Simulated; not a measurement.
**BSiHO (triplet): a spread of methods, bases and active spaces at distance O2–Si3 = 2.292 Å**

What do other methods, bases and active spaces give for BSiHO (triplet) at this geometry, and how long do they take?

Program: an electronic-structure code, Gaussian basis. Level of theory: the settings change from run to run. These are calculated values, not measurements.

## 1. The geometry

The geometry derives from a PBE0/def2-TZVP stationary point (not a proven minimum). One bond is set to the value named and the two fragments are kept rigid.

4 atoms, charge 0, spin multiplicity 3.

Atoms are counted from 1 here; the program's logs count them from 0.

Bond lengths: B1–O2 1.301 Å, B1–H4 1.196 Å. Angles: O2–B1–H4 128.4°.

## 2. MRCISD+Q(4,5)/6-31G

Contents of in.yaml:

```yaml
crystal:
  periodic: [false, false, false]
  atoms:
    - {symbol: B, position_ang: [0.000010, -0.295006, 1.014245]}
    - {symbol: O, position_ang: [-0.000020, -0.177022, -0.281647]}
    - {symbol: Si, position_ang: [0.000009, -0.098673, -2.572307]}
    - {symbol: H, position_ang: [0.000002, 0.570701, 1.839708]}
basis:
  gaussian: {orbitals: 6-31G}
magnetization: {spin_polarized: false, initial_magnetization: 2}
hamiltonian: {pseudopotentials: {relativity: none}}
correlation: {method: fic_mrcisd_q, electrons: outside_noble_gas, active_space: {window: {electrons: 4, orbitals: 5}}}
```

The run is started by

```bash
> dft run in.yaml --threads 1 --pin off --events-out ev --progress --plain --max-ram 2393MiB
```

The program printed, cut to the lines that bear on the results:

```text
Functional definition: HF
  name "HF"
  cite "Fock, Z. Phys. 61, 126 (1930) doi:10.1007/BF01340294"
  parent pbe
[...]
373 factors; integrals over basis functions are off by at most 2.6e-4 eV
[...]
mean field -10582.77697141 eV, -388.9098804355 hartree, gradient 2.7e-6 eV, S^2 2.000000; 5 other end points of the search recorded, 0 dependent functions left out
reference -10582.77697141 eV, -388.9098804355 hartree; 15, 13 occupied and 18, 20 virtual orbitals, 373 factors
state -10583.74051785 eV, -388.9452901138 hartree
contracted CI cycle   1: correlation 0.00000000 eV, 0.0000000000 hartree, residual 1.94e1 eV
contracted CI cycle   2: correlation -4.60808029 eV, -0.1693438273 hartree, residual 4.27e0 eV
contracted CI cycle   3: correlation -4.96952490 eV, -0.1826266716 hartree, residual 1.46e0 eV
contracted CI cycle   4: correlation -5.00692176 eV, -0.1840009808 hartree, residual 4.60e-1 eV
contracted CI cycle   5: correlation -5.01149544 eV, -0.1841690604 hartree, residual 1.55e-1 eV
contracted CI cycle   6: correlation -5.01196130 eV, -0.1841861805 hartree, residual 5.45e-2 eV
contracted CI cycle   7: correlation -5.01201770 eV, -0.1841882532 hartree, residual 1.77e-2 eV
contracted CI cycle   8: correlation -5.01202419 eV, -0.1841884918 hartree, residual 6.46e-3 eV
contracted CI cycle   9: correlation -5.01202507 eV, -0.1841885241 hartree, residual 2.53e-3 eV
contracted CI cycle  10: correlation -5.01202522 eV, -0.1841885296 hartree, residual 1.11e-3 eV
state -10583.74051785 eV, -388.9452901138 hartree; corrected -10589.24989622 eV, -389.1477560346 hartree
Total energy: -10589.24989622 eV, -389.1477560346 hartree
```

It took 5.5 s on 1 thread of Intel Xeon at 2.50GHz, shared host.

From the report: 100 determinants; active occupations 1.90, 1.00, 1.00, 0.10, 0.00.

## 3. HF/cc-pVDZ

Contents of in.yaml:

```yaml
crystal:
  periodic: [false, false, false]
  atoms:
    - {symbol: B, position_ang: [0.000010, -0.295006, 1.014245]}
    - {symbol: O, position_ang: [-0.000020, -0.177022, -0.281647]}
    - {symbol: Si, position_ang: [0.000009, -0.098673, -2.572307]}
    - {symbol: H, position_ang: [0.000002, 0.570701, 1.839708]}
basis:
  gaussian: {orbitals: cc-pVDZ}
magnetization: {spin_polarized: true, initial_magnetization: 2}
hamiltonian: {xc: hf}
scf: {lower_state_search: full}
output: {forces: true, orbitals: {seedname: orbitals}}
```

The command is unchanged.

The program printed, cut to the lines that bear on the results:

```text
Functional definition: HF
  name "HF"
  cite "Fock, Z. Phys. 61, 126 (1930) doi:10.1007/BF01340294"
  parent pbe
[...]
488 factors; integrals over basis functions are off by at most 9.0e-4 eV
[...]
mean field -10584.64549616 eV, -388.9785474535 hartree, gradient 1.9e-5 eV, S^2 2.119514; 4 other end points of the search recorded, 0 dependent functions left out
[...]
reference -10584.64549616 eV, -388.9785474535 hartree; 15, 13 occupied and 36, 38 virtual orbitals, 488 factors
Total energy: -10584.64549616 eV, -388.9785474535 hartree
Atom 0 at     0.000010    -0.295006     1.014245 Å, force    -0.000255     3.447134    -7.652782 eV/Å
Atom 1 at    -0.000020    -0.177022    -0.281647 Å, force     0.000200    -2.061754     6.492842 eV/Å
Atom 2 at     0.000009    -0.098673    -2.572307 Å, force    -0.000003    -0.028186     0.175734 eV/Å
Atom 3 at     0.000002     0.570701     1.839708 Å, force     0.000057    -1.357193     0.984206 eV/Å
Dipole moment:     0.000012    -0.086018     1.137637 e Å
```

Run time: 4.8 s. Hardware: 1 thread of Intel Xeon at 2.50GHz, shared host.

From the report: ⟨S²⟩ of the determinant 2.120 (pure triplet: 2.00).

## 4. BCCD(T)/6-31G*

Contents of in.yaml:

```yaml
crystal:
  periodic: [false, false, false]
  atoms:
    - {symbol: B, position_ang: [0.000010, -0.295006, 1.014245]}
    - {symbol: O, position_ang: [-0.000020, -0.177022, -0.281647]}
    - {symbol: Si, position_ang: [0.000009, -0.098673, -2.572307]}
    - {symbol: H, position_ang: [0.000002, 0.570701, 1.839708]}
basis:
  gaussian: {orbitals: "6-31G*", fitting: {mean_field: def2-universal-jkfit}}
magnetization: {spin_polarized: false, initial_magnetization: 2}
hamiltonian: {xc: {name: PBE0}}
correlation: {method: bccd_t, electrons: outside_noble_gas}
```

Same command.

The program printed, cut to the lines that bear on the results:

```text
Functional definition: PBE0
  name "PBE0"
  cite "Adamo & Barone, J. Chem. Phys. 110, 6158 (1999) doi:10.1063/1.478522"
  cite "Perdew, Burke & Ernzerhof, Phys. Rev. Lett. 77, 3865 (1996) doi:10.1103/PhysRevLett.77.3865"
  parent pbe
[...]
298 factors; integrals over basis functions are off by at most 5.4e-2 eV
[...]
mean field -10606.90005475 eV, -389.7963873971 hartree, gradient 6.2e-6 eV, S^2 2.000000; 7 other end points of the search recorded, 0 dependent functions left out
[...]
7 core orbitals not correlated: weight in the atoms' cores, before any rotation towards them, 1.000 or more for the frozen orbitals, at most 0.000 for the correlated occupied ones
reference -10583.14090184 eV, -388.9232546320 hartree; 8, 6 occupied and 36, 38 virtual orbitals, 298 factors
second order -9.41926553 eV of doubles, -0.46337705 eV of singles
cycle   1  -9.00348016 eV  change    8.5e-1 eV  update   1.8e-1
[...]
cycle  17  -9.83373827 eV  change   -1.2e-5 eV  update   1.5e-5
perturbative correction -0.44132874 eV, -0.0162185320 hartree
Total energy: -10593.41596885 eV, -389.3008563799 hartree
```

It took 15 s on 1 thread of Intel Xeon at 2.50GHz, shared host.

From the report: correlation -10.2751 eV; largest double amplitude 0.07.

## 5. CCSD/cc-pVDZ

Contents of in.yaml:

```yaml
crystal:
  periodic: [false, false, false]
  atoms:
    - {symbol: B, position_ang: [0.000010, -0.295006, 1.014245]}
    - {symbol: O, position_ang: [-0.000020, -0.177022, -0.281647]}
    - {symbol: Si, position_ang: [0.000009, -0.098673, -2.572307]}
    - {symbol: H, position_ang: [0.000002, 0.570701, 1.839708]}
basis:
  gaussian: {orbitals: cc-pVDZ}
magnetization: {spin_polarized: true, initial_magnetization: 2}
hamiltonian: {xc: {name: B3LYP}}
correlation: {method: ccsd, electrons: outside_noble_gas}
output: {forces: true}
```

Launched as before.

The program printed, cut to the lines that bear on the results:

```text
Functional definition: B3LYP
  name "B3LYP"
  cite "Stephens, Devlin, Chabalowski & Frisch, J. Phys. Chem. 98, 11623 (1994) doi:10.1021/j100096a001"
  cite "Becke, Phys. Rev. A 38, 3098 (1988) doi:10.1103/PhysRevA.38.3098"
  cite "Lee, Yang & Parr, Phys. Rev. B 37, 785 (1988) doi:10.1103/PhysRevB.37.785"
  cite "Vosko, Wilk & Nusair, Can. J. Phys. 58, 1200 (1980) doi:10.1139/p80-159"
[...]
488 factors; integrals over basis functions are off by at most 9.0e-4 eV
[...]
mean field -10614.93512708 eV, -390.0916708588 hartree, gradient 3.8e-6 eV, S^2 2.015268; 3 other end points of the search recorded, 0 dependent functions left out
7 core orbitals not correlated: weight in the atoms' cores, before any rotation towards them, 1.000 or more for the frozen orbitals, at most 0.000 for the correlated occupied ones
reference -10583.79376485 eV, -388.9472469051 hartree; 8, 6 occupied and 36, 38 virtual orbitals, 488 factors
second order -9.80148823 eV of doubles, -0.45474775 eV of singles
cycle   1  -9.60030338 eV  change    1.7e-1 eV  update   1.3e-1
[...]
cycle  22  -10.33364547 eV  change    4.5e-7 eV  update   1.5e-7
WARN: the results are in doubt because among natural orbitals full CI differs from the method by -0.126 eV
[...]
Total energy: -10594.12741032 eV, -389.3270013717 hartree
Atom 0 at     0.000010    -0.295006     1.014245 Å, force    -0.000211     2.789000    -6.326456 eV/Å
Atom 1 at    -0.000020    -0.177022    -0.281647 Å, force     0.000164    -1.774380     5.172701 eV/Å
Atom 2 at     0.000009    -0.098673    -2.572307 Å, force    -0.000002    -0.024046     0.061468 eV/Å
Atom 3 at     0.000002     0.570701     1.839708 Å, force     0.000049    -0.990574     1.092287 eV/Å
Dipole moment:     0.000009    -0.059220     0.971742 e Å
In doubt: among natural orbitals full CI differs from the method by -0.126 eV
```

Run time: 24 s. Hardware: 1 thread of Intel Xeon at 2.50GHz, shared host.

From the report: ⟨S²⟩ of the determinant 2.015 (pure triplet: 2.00); correlation -10.3336 eV; T1 0.063; largest double amplitude 0.07. The orbitals are Kohn-Sham ones, so correlation energy and T1 don't compare with those on Hartree-Fock orbitals. The program marks this result as in doubt; its last lines say why.

## 6. BCCD(T)/6-31G

Changes to in.yaml since step 5:

```diff
@@ -8,6 +8,7 @@
 basis:
-  gaussian: {orbitals: cc-pVDZ}
+  gaussian: {orbitals: 6-31G}
 magnetization: {spin_polarized: true, initial_magnetization: 2}
-hamiltonian: {xc: {name: B3LYP}}
-correlation: {method: ccsd, electrons: outside_noble_gas}
+hamiltonian: {xc: {name: PBE0}, pseudopotentials: {relativity: scalar}}
+correlation: {method: bccd_t, electrons: outside_noble_gas}
+accuracy: high
 output: {forces: true}
```

Launched as before.

The program printed, cut to the lines that bear on the results:

```text
Functional definition: PBE0
  name "PBE0"
  cite "Adamo & Barone, J. Chem. Phys. 110, 6158 (1999) doi:10.1063/1.478522"
  cite "Perdew, Burke & Ernzerhof, Phys. Rev. Lett. 77, 3865 (1996) doi:10.1103/PhysRevLett.77.3865"
  parent pbe
[...]
694 factors; integrals over basis functions are off by at most 3.7e-9 eV
[...]
mean field -10622.48932882 eV, -390.3692826522 hartree, gradient 5.4e-8 eV, S^2 2.018605; 4 other end points of the search recorded, 0 dependent functions left out
7 core orbitals not correlated: weight in the atoms' cores, before any rotation towards them, 1.000 or more for the frozen orbitals, at most 0.000 for the correlated occupied ones
reference -10598.56286464 eV, -389.4900013117 hartree; 8, 6 occupied and 18, 20 virtual orbitals, 694 factors
second order -6.66150912 eV of doubles, -0.37674547 eV of singles
cycle   1  -6.06779610 eV  change    8.9e-1 eV  update   1.7e-1
[...]
cycle  33  -6.81233924 eV  change   2.5e-10 eV  update   1.1e-9
perturbative correction -0.35790269 eV, -0.0131526812 hartree
WARN: these amplitudes may be one of several solutions (largest doubles amplitude 0.08, level shift 0.20 eV)
[...]
Total energy: -10605.73310657 eV, -389.7535028424 hartree
Relativity: scalar
Atom 0 at     0.000010    -0.295006     1.014245 Å, force    -0.000153     2.472815    -3.781683 eV/Å
Atom 1 at    -0.000020    -0.177022    -0.281647 Å, force     0.000113    -1.459841     2.672084 eV/Å
Atom 2 at     0.000009    -0.098673    -2.572307 Å, force    -0.000006    -0.022305     0.181987 eV/Å
Atom 3 at     0.000002     0.570701     1.839708 Å, force     0.000046    -0.990669     0.927612 eV/Å
Dipole moment:     0.000009    -0.058399     0.938976 e Å
```

Wall time 28 s (1 thread of Intel Xeon at 2.50GHz, shared host).

From the report: ⟨S²⟩ of the determinant 2.019 (pure triplet: 2.00); correlation -7.1702 eV; largest double amplitude 0.08. The report flags that the cluster equations may have other roots.

## 7. CCSD(T) on ROHF/cc-pVDZ

Contents of in.yaml:

```yaml
crystal:
  periodic: [false, false, false]
  atoms:
    - {symbol: B, position_ang: [0.000010, -0.295006, 1.014245]}
    - {symbol: O, position_ang: [-0.000020, -0.177022, -0.281647]}
    - {symbol: Si, position_ang: [0.000009, -0.098673, -2.572307]}
    - {symbol: H, position_ang: [0.000002, 0.570701, 1.839708]}
basis:
  gaussian: {orbitals: cc-pVDZ}
magnetization: {spin_polarized: false, initial_magnetization: 2}
correlation: {method: ccsd_t, electrons: all}
output: {forces: true}
```

Same command.

The program printed, cut to the lines that bear on the results:

```text
Functional definition: HF
  name "HF"
  cite "Fock, Z. Phys. 61, 126 (1930) doi:10.1007/BF01340294"
  parent pbe
[...]
488 factors; integrals over basis functions are off by at most 9.0e-4 eV
[...]
mean field -10584.50724623 eV, -388.9734668623 hartree, gradient 2.2e-6 eV, S^2 2.000000; 11 other end points of the search recorded, 0 dependent functions left out
[...]
determinant -10584.50724623 eV, -388.9734668623 hartree, with singles and doubles -10594.50559946 eV, -389.3408995663 hartree
determinant -10583.35508919 eV, -388.9311258718 hartree, with singles and doubles -10592.93484767 eV, -389.2831755027 hartree
determinant -10583.02953943 eV, -388.9191621390 hartree, with singles and doubles -10593.17876910 eV, -389.2921394499 hartree
determinant -10583.00557418 eV, -388.9182814324 hartree, with singles and doubles -10593.13218416 eV, -389.2904274852 hartree
reference -10584.50724623 eV, -388.9734668623 hartree; 15, 13 occupied and 36, 38 virtual orbitals, 488 factors
second order -9.36855494 eV of doubles, -0.05886774 eV of singles
cycle   1  -9.99803014 eV  change    3.2e-4 eV  update   3.6e-3
[...]
cycle  15  -9.99928969 eV  change    1.0e-7 eV  update   5.4e-7
perturbative correction -0.40260361 eV, -0.0147954099 hartree
[...]
Total energy: -10594.90913954 eV, -389.3557293906 hartree
Atom 0 at     0.000010    -0.295006     1.014245 Å, force    -0.000185     2.512211    -5.428407 eV/Å
Atom 1 at    -0.000020    -0.177022    -0.281647 Å, force     0.000145    -1.592175     4.217717 eV/Å
Atom 2 at     0.000009    -0.098673    -2.572307 Å, force    -0.000004    -0.027264     0.181666 eV/Å
Atom 3 at     0.000002     0.570701     1.839708 Å, force     0.000045    -0.892772     1.029024 eV/Å
Dipole moment:     0.000008    -0.051564     0.890303 e Å
```

Wall time 97 s (1 thread of Intel Xeon at 2.50GHz, shared host); peak memory 0.32 GiB.

From the report: correlation -10.4019 eV; T1 0.024; largest double amplitude 0.07.

## 8. The runs in one table

Where basis and cores are those of an earlier UCCSDT(Q)/cc-pVDZ run (-10594.7382 eV), and the state is the same kind, the miss against it is given. † marks a result that the program doubts.

```csv
level,correlated,functions,energy (eV),from UCCSDT(Q) (meV),time
"MRCISD+Q(4,5)/6-31G",outside noble gas,33,-10589.2499,,5.5 s
HF/cc-pVDZ,,51,-10584.6455,10092.7,4.8 s
BCCD(T)/6-31G* (on PBE0 orbitals),outside noble gas,51,-10593.4160,,15 s
CCSD/cc-pVDZ (on B3LYP orbitals) †,outside noble gas,51,-10594.1274,610.8,24 s
"BCCD(T)/6-31G (on PBE0 orbitals, relativity set) †",outside noble gas,33,-10605.7331,,28 s
CCSD(T) on ROHF/cc-pVDZ,all,51,-10594.9091,,97 s
```

## 9. Summary of results

```
quantity                          value
    runs                              6
quickest              HF/cc-pVDZ, 4.8 s
 slowest  CCSD(T) on ROHF/cc-pVDZ, 97 s
```

**Reading.** Total energies in different bases, with other cores or another treatment of relativity can't be set against each other. CCSD(T) on ROHF/cc-pVDZ took 20 times as long as HF/cc-pVDZ; the jobs differ in more than the method. Hartree-Fock, CASSCF and CASCI lack dynamic correlation by design, so their misses are mostly that. Cores frozen from Kohn-Sham orbitals shift the total energy.
